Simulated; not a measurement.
With DFT-PBEsol with PAW potentials, SrTiO₃ in the cubic perovskite structure (Pm-3m) relaxes to a = 3.891 Å. Sr has 12 nearest neighbours from 2.75 Å (cuboctahedral); Ti has 6 nearest neighbours from 1.95 Å (octahedral). Its formation energy from the elements is -3.21 eV/atom, with no fitted shifts.

The Kohn–Sham gap is 1.86 eV (indirect). The valence maximum lies at R and the conduction minimum at Γ. HSE06 on the same cell gives 3.36 eV. Gap from PBEsol with spin–orbit coupling: 1.84 eV.

An equation-of-state fit gives a bulk modulus of 186 GPa. The relaxed-ion elastic constants in GPa are C11 = 351, C12 = 104, C44 = 114. The elastic constants imply a Debye temperature near 693 K. Perturbation theory gives ε∞ = 6.31. Born charges are Sr +2.56, Ti +7.31, O -3.29 e. The phonon dispersion is unstable, down to 86i cm⁻¹. Without the LO–TO term the highest mode at Γ lies at 534 cm⁻¹.

Measured, for comparison: gap (eV) 3.59 [indirect; static lattice; as given in Anna Miglio, Véronique Brousseau-Couture, Emile Godbout et al., npj Computational Materials (2020), arXiv:2011.12765] against 1.86 (1.84 with spin–orbit coupling); HSE06 3.36; a (Å) 3.890 [0 K or low temperature; 0 K; as given in D. I. Bilc, R. Orlando, R. Shaltaf et al., Physical Review B (2008), arXiv:0805.0753] against 3.891; ε∞ 5.20 [temperature not stated; as given in Aleksandr Pishtshev, Physica B Condensed Matter (2010), arXiv:1006.0353] against 6.31. The calculation is for a static lattice.

Symmetry was held in the PBEsol relaxation. No spin polarisation was allowed. The references are the lowest solids computed at this level, not always the standard phases (solids in place of the gases). Spin–orbit coupling is left out wherever it is not named.

Potentials: the earlier of the program's two PAW sets. The files were generated under PBE; for other functionals the program regenerates the frozen cores, and for LDA and PBEsol the local potential too.
